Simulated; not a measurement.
**The cluster Ga₂Sb+: a few steps of dynamics**

Aim: follow the cluster Ga₂Sb+ for 15 steps with a Langevin thermostat (700 K) and see how far bonds stretch and how energy moves between motion and potential.

The runs use an electronic-structure code, Gaussian basis; revPBE/def2-SVP with D4 dispersion.

5 further runs of the same task are left out: 1 that didn't finish, 4 set aside as unsound or not needed. Runs told in other sessions of the task aren't counted.

## 1. Structure used throughout

The structure was relaxed beforehand with r2SCAN-D4 in a triple-zeta def2 set. Sb takes the def2 core potential; no spin-orbit term is included.

3 atoms, charge 1, spin multiplicity 1.

Atoms are counted from 1 here; the program's logs count them from 0.

Bond lengths: Ga1–Sb3 2.971 Å, Ga2–Sb3 2.971 Å. Angles: Ga1–Sb3–Ga2 115.7°.

## 2. The run

Input file in.yaml:

```yaml
crystal:
  periodic: [false, false, false]
  atoms:
    - {symbol: Ga, position_ang: [0.684558, 2.475596, 0.102106]}
    - {symbol: Ga, position_ang: [-1.575125, -2.018693, 0.226901]}
    - {symbol: Sb, position_ang: [0.890567, -0.456904, -0.329008]}
basis:
  gaussian: {orbitals: def2-SVP}
total_charge: 1
hamiltonian: {xc: {name: revPBE}, dispersion: d4}
md: {timestep: 1 fs, n_steps: 15, ensemble: nvt_langevin, temperature: 700, initial_velocities: maxwell_boltzmann, friction: 0.01, seed: 899}
scf: {omitted_lower_state_checks: [starts]}
```

Run with:

```bash
$ dft run in.yaml --threads 4 --pin off --events-out ev --progress --plain --max-ram 3916MiB
```

Output:

```text
Functional definition: revPBE
  name "revPBE"
  cite "Zhang & Yang, Phys. Rev. Lett. 80, 890 (1998) doi:10.1103/PhysRevLett.80.890"
  cite "Perdew, Burke & Ernzerhof, Phys. Rev. Lett. 77, 3865 (1996) doi:10.1103/PhysRevLett.77.3865"
  parameter kappa = 1.245
  parameter beta = 0.06672455060314922
  exchange = pbe_x(kappa = kappa, mu = beta*pi^2/3)
  correlation = pbe_c(beta = beta)
these checks for a lower state are left out or cut short: starts
1026 factors; their error is unknown
mean field evaluation 1: about -111258.1177 eV, gradient 4.3e1 eV
mean field evaluation 2: about -111212.0897 eV, gradient 9.9e1 eV
mean field evaluation 4: about -111266.4253 eV, gradient 6.5e0 eV
mean field evaluation 8: about -111266.3396 eV, gradient 6.4e0 eV
mean field evaluation 16: about -111266.7863 eV, gradient 6.4e-5 eV
mean field -111266.78632191 eV, -4088.9789779935 hartree, gradient 5.1e-6 eV, S^2 0.000000; 0 other end points of the search recorded, 0 dependent functions left out
the calculation of the forces begins
reference -111266.78636822 eV, -4088.9789796956 hartree; 42, 42 occupied and 48, 48 virtual orbitals, 1026 factors
md step     0: t =     0.00 fs  T =   466.7 K  F+E_penalty+E_count = -111266.99663307 eV  E_kin = 0.180964 eV  (54 SCF iters)
these checks for a lower state are left out or cut short: starts, cluster_reference, orbital_swaps, neighbouring_geometries, increment
1026 factors; their error is unknown
mean field evaluation 32: about -111266.7858 eV, gradient 4.4e-6 eV
mean field -111266.78575545 eV, -4088.9789571768 hartree, gradient 4.4e-6 eV, S^2 0.000000; 0 other end points of the search recorded, 0 dependent functions left out
the calculation of the forces begins
reference -111266.78580176 eV, -4088.9789588786 hartree; 42, 42 occupied and 48, 48 virtual orbitals, 1026 factors
md step     1: t =     1.00 fs  T =   500.4 K  F+E_penalty+E_count = -111266.99609087 eV  E_kin = 0.194064 eV  (37 SCF iters)
these checks for a lower state are left out or cut short: starts, cluster_reference, orbital_swaps, neighbouring_geometries, increment
1026 factors; their error is unknown
mean field -111266.78508258 eV, -4088.9789324492 hartree, gradient 5.6e-6 eV, S^2 0.000000; 0 other end points of the search recorded, 0 dependent functions left out
the calculation of the forces begins
reference -111266.78512888 eV, -4088.9789341506 hartree; 42, 42 occupied and 48, 48 virtual orbitals, 1026 factors
md step     2: t =     2.00 fs  T =   479.1 K  F+E_penalty+E_count = -111266.99545664 eV  E_kin = 0.185773 eV  (37 SCF iters)
these checks for a lower state are left out or cut short: starts, cluster_reference, orbital_swaps, neighbouring_geometries, increment
1026 factors; their error is unknown
mean field -111266.78443409 eV, -4088.9789086174 hartree, gradient 6.5e-6 eV, S^2 0.000000; 0 other end points of the search recorded, 0 dependent functions left out
the calculation of the forces begins
reference -111266.78448038 eV, -4088.9789103185 hartree; 42, 42 occupied and 48, 48 virtual orbitals, 1026 factors
md step     3: t =     3.00 fs  T =   415.6 K  F+E_penalty+E_count = -111266.99485079 eV  E_kin = 0.161163 eV  (37 SCF iters)
these checks for a lower state are left out or cut short: starts, cluster_reference, orbital_swaps, neighbouring_geometries, increment
1026 factors; their error is unknown
mean field evaluation 64: about -111266.7837 eV, gradient 6.7e-6 eV
mean field -111266.78373857 eV, -4088.9788830577 hartree, gradient 6.7e-6 eV, S^2 0.000000; 0 other end points of the search recorded, 0 dependent functions left out
the calculation of the forces begins
reference -111266.78378485 eV, -4088.9788847584 hartree; 42, 42 occupied and 48, 48 virtual orbitals, 1026 factors
md step     4: t =     4.00 fs  T =   314.1 K  F+E_penalty+E_count = -111266.99419517 eV  E_kin = 0.121807 eV  (37 SCF iters)
these checks for a lower state are left out or cut short: starts, cluster_reference, orbital_swaps, neighbouring_geometries, increment
1026 factors; their error is unknown
mean field -111266.78299436 eV, -4088.9788557086 hartree, gradient 8.0e-6 eV, S^2 0.000000; 0 other end points of the search recorded, 0 dependent functions left out
the calculation of the forces begins
reference -111266.78304064 eV, -4088.9788574090 hartree; 42, 42 occupied and 48, 48 virtual orbitals, 1026 factors
md step     5: t =     5.00 fs  T =   319.7 K  F+E_penalty+E_count = -111266.99348727 eV  E_kin = 0.123957 eV  (37 SCF iters)
these checks for a lower state are left out or cut short: starts, cluster_reference, orbital_swaps, neighbouring_geometries, increment
1026 factors; their error is unknown
mean field -111266.78231536 eV, -4088.9788307557 hartree, gradient 9.8e-6 eV, S^2 0.000000; 0 other end points of the search recorded, 0 dependent functions left out
the calculation of the forces begins
reference -111266.78236163 eV, -4088.9788324559 hartree; 42, 42 occupied and 48, 48 virtual orbitals, 1026 factors
md step     6: t =     6.00 fs  T =   314.1 K  F+E_penalty+E_count = -111266.99284689 eV  E_kin = 0.121806 eV  (37 SCF iters)
these checks for a lower state are left out or cut short: starts, cluster_reference, orbital_swaps, neighbouring_geometries, increment
1026 factors; their error is unknown
mean field evaluation 96: about -111266.7815 eV, gradient 1.1e-5 eV
mean field -111266.78148443 eV, -4088.9788002196 hartree, gradient 1.2e-6 eV, S^2 0.000000; 0 other end points of the search recorded, 0 dependent functions left out
the calculation of the forces begins
reference -111266.78153069 eV, -4088.9788019195 hartree; 42, 42 occupied and 48, 48 virtual orbitals, 1026 factors
md step     7: t =     7.00 fs  T =   447.0 K  F+E_penalty+E_count = -111266.99206383 eV  E_kin = 0.173327 eV  (38 SCF iters)
these checks for a lower state are left out or cut short: starts, cluster_reference, orbital_swaps, neighbouring_geometries, increment
1026 factors; their error is unknown
mean field -111266.78037545 eV, -4088.9787594653 hartree, gradient 1.0e-6 eV, S^2 0.000000; 0 other end points of the search recorded, 0 dependent functions left out
the calculation of the forces begins
reference -111266.78042170 eV, -4088.9787611649 hartree; 42, 42 occupied and 48, 48 virtual orbitals, 1026 factors
md step     8: t =     8.00 fs  T =   402.8 K  F+E_penalty+E_count = -111266.99101737 eV  E_kin = 0.156181 eV  (37 SCF iters)
these checks for a lower state are left out or cut short: starts, cluster_reference, orbital_swaps, neighbouring_geometries, increment
1026 factors; their error is unknown
mean field -111266.77924154 eV, -4088.9787177949 hartree, gradient 7.3e-6 eV, S^2 0.000000; 0 other end points of the search recorded, 0 dependent functions left out
the calculation of the forces begins
reference -111266.77928778 eV, -4088.9787194940 hartree; 42, 42 occupied and 48, 48 virtual orbitals, 1026 factors
md step     9: t =     9.00 fs  T =   359.6 K  F+E_penalty+E_count = -111266.98995566 eV  E_kin = 0.139432 eV  (36 SCF iters)
these checks for a lower state are left out or cut short: starts, cluster_reference, orbital_swaps, neighbouring_geometries, increment
1026 factors; their error is unknown
mean field evaluation 128: about -111266.7782 eV, gradient 1.8e-5 eV
mean field -111266.77817656 eV, -4088.9786786575 hartree, gradient 6.2e-6 eV, S^2 0.000000; 0 other end points of the search recorded, 0 dependent functions left out
the calculation of the forces begins
reference -111266.77822279 eV, -4088.9786803563 hartree; 42, 42 occupied and 48, 48 virtual orbitals, 1026 factors
md step    10: t =    10.00 fs  T =   324.6 K  F+E_penalty+E_count = -111266.98896974 eV  E_kin = 0.125884 eV  (36 SCF iters)
these checks for a lower state are left out or cut short: starts, cluster_reference, orbital_swaps, neighbouring_geometries, increment
1026 factors; their error is unknown
mean field -111266.77716812 eV, -4088.9786415979 hartree, gradient 4.7e-6 eV, S^2 0.000000; 0 other end points of the search recorded, 0 dependent functions left out
the calculation of the forces begins
reference -111266.77721433 eV, -4088.9786432963 hartree; 42, 42 occupied and 48, 48 virtual orbitals, 1026 factors
md step    11: t =    11.00 fs  T =   317.9 K  F+E_penalty+E_count = -111266.98803309 eV  E_kin = 0.123292 eV  (36 SCF iters)
these checks for a lower state are left out or cut short: starts, cluster_reference, orbital_swaps, neighbouring_geometries, increment
1026 factors; their error is unknown
mean field -111266.77620075 eV, -4088.9786060478 hartree, gradient 4.1e-6 eV, S^2 0.000000; 0 other end points of the search recorded, 0 dependent functions left out
the calculation of the forces begins
reference -111266.77624696 eV, -4088.9786077459 hartree; 42, 42 occupied and 48, 48 virtual orbitals, 1026 factors
md step    12: t =    12.00 fs  T =   400.8 K  F+E_penalty+E_count = -111266.98712802 eV  E_kin = 0.155422 eV  (36 SCF iters)
these checks for a lower state are left out or cut short: starts, cluster_reference, orbital_swaps, neighbouring_geometries, increment
1026 factors; their error is unknown
mean field evaluation 160: about -111266.7753 eV, gradient 4.3e-6 eV
mean field -111266.77532446 eV, -4088.9785738449 hartree, gradient 4.3e-6 eV, S^2 0.000000; 0 other end points of the search recorded, 0 dependent functions left out
the calculation of the forces begins
reference -111266.77537066 eV, -4088.9785755427 hartree; 42, 42 occupied and 48, 48 virtual orbitals, 1026 factors
md step    13: t =    13.00 fs  T =   469.1 K  F+E_penalty+E_count = -111266.98631597 eV  E_kin = 0.181914 eV  (36 SCF iters)
these checks for a lower state are left out or cut short: starts, cluster_reference, orbital_swaps, neighbouring_geometries, increment
1026 factors; their error is unknown
mean field -111266.77452540 eV, -4088.9785444797 hartree, gradient 4.7e-6 eV, S^2 0.000000; 0 other end points of the search recorded, 0 dependent functions left out
the calculation of the forces begins
reference -111266.77457159 eV, -4088.9785461773 hartree; 42, 42 occupied and 48, 48 virtual orbitals, 1026 factors
md step    14: t =    14.00 fs  T =   482.3 K  F+E_penalty+E_count = -111266.98558283 eV  E_kin = 0.187043 eV  (36 SCF iters)
these checks for a lower state are left out or cut short: starts, cluster_reference, orbital_swaps, neighbouring_geometries, increment
1026 factors; their error is unknown
mean field -111266.77380124 eV, -4088.9785178673 hartree, gradient 4.7e-6 eV, S^2 0.000000; 0 other end points of the search recorded, 0 dependent functions left out
the calculation of the forces begins
reference -111266.77384742 eV, -4088.9785195647 hartree; 42, 42 occupied and 48, 48 virtual orbitals, 1026 factors
these checks for a lower state are left out or cut short: starts
1026 factors; their error is unknown
mean field -111266.77380124 eV, -4088.9785178673 hartree, gradient 4.7e-6 eV, S^2 0.000000; 0 other end points of the search recorded, 0 dependent functions left out
the calculation of the forces begins
reference -111266.77384742 eV, -4088.9785195647 hartree; 42, 42 occupied and 48, 48 virtual orbitals, 1026 factors
md step    15: t =    15.00 fs  T =   508.7 K  F+E_penalty+E_count = -111266.98492494 eV  E_kin = 0.197267 eV  (26 SCF iters)
Total energy: -111266.98497113 eV, -4088.9862782177 hartree
Atom 0 at     0.673729     2.464116     0.173880 Å, force    -0.018626     0.131387     0.026809 eV/Å
Atom 1 at    -1.539269    -2.011434     0.205741 Å, force    -0.304747    -0.182879     0.072435 eV/Å
Atom 2 at     0.873326    -0.470334    -0.353062 Å, force     0.323373     0.051492    -0.099245 eV/Å
Dipole moment:    -0.312624     0.237218     0.141003 e Å
Checks for a lower state left out: starts
```

Run time: 18 s. Hardware: 4 threads of Arm Neoverse V2, shared host.

## 3. The trajectory

Step by step, with energies from the first frame:

| time (fs) | T (K) | potential (meV) | Ga2–Sb3 (Å) |
| --- | --- | --- | --- |
| 0.0 | 467 | 0.0 | 2.971 |
| 1.0 | 500 | 0.5 | 2.968 |
| 2.0 | 479 | 1.2 | 2.964 |
| 3.0 | 416 | 1.8 | 2.960 |
| 4.0 | 314 | 2.4 | 2.956 |
| 5.0 | 320 | 3.1 | 2.952 |
| 6.0 | 314 | 3.8 | 2.948 |
| 7.0 | 447 | 4.6 | 2.943 |
| 8.0 | 403 | 5.6 | 2.939 |
| 9.0 | 360 | 6.7 | 2.934 |
| 10.0 | 325 | 7.7 | 2.931 |
| 11.0 | 318 | 8.6 | 2.928 |
| 12.0 | 401 | 9.5 | 2.925 |
| 13.0 | 469 | 10.3 | 2.922 |
| 14.0 | 482 | 11.1 | 2.919 |
| 15.0 | 509 | 11.7 | 2.917 |

Positions (Å) and forces (eV/Å) at 15.0 fs:

```xyz
3

Ga    0.674    2.464    0.174   -0.019    0.131    0.027
Ga   -1.539   -2.011    0.206   -0.305   -0.183    0.072
Sb    0.873   -0.470   -0.353    0.323    0.051   -0.099
```

## 4. What came out

| quantity | value |
| --- | --- |
| length | 15 steps of 1.0 fs |
| temperature, first and last frame | 467, 509 K |
| temperature, second half | mean 408 K, from 318 to 509 K |
| swing of the potential | 12 meV |
| range of Ga2–Sb3 | 2.917 to 2.971 Å |

What this shows: The temperature starts at 467 K and ranges from 314 to 509 K; in so small a system it swings widely. The first value differs from the one set because the log counts other degrees of freedom than the draw of velocities did. Ga2–Sb3 swings most, by 0.05 Å; no bond breaks. A run of 15 fs gives no averages.
